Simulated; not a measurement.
Mo (bcc (W type), space group No. 229) is relaxed with plane-wave PAW PBEsol. What lattice parameters of the conventional cell result?

a = 3.129 Å.

Measured, for comparison: a (Å) 3.141 [static lattice; 0 K; as given in Daniel Mejia-Rodriguez, S. B. Trickey, Physical review. B. (2018), arXiv:1807.09216] against 3.129. The calculation is for a static lattice.

Space group Im-3m (bcc (W type)). The cell was relaxed with PBEsol under the symmetry of its start. No spin polarisation was allowed.

Potentials: the later of the program's two PAW sets.
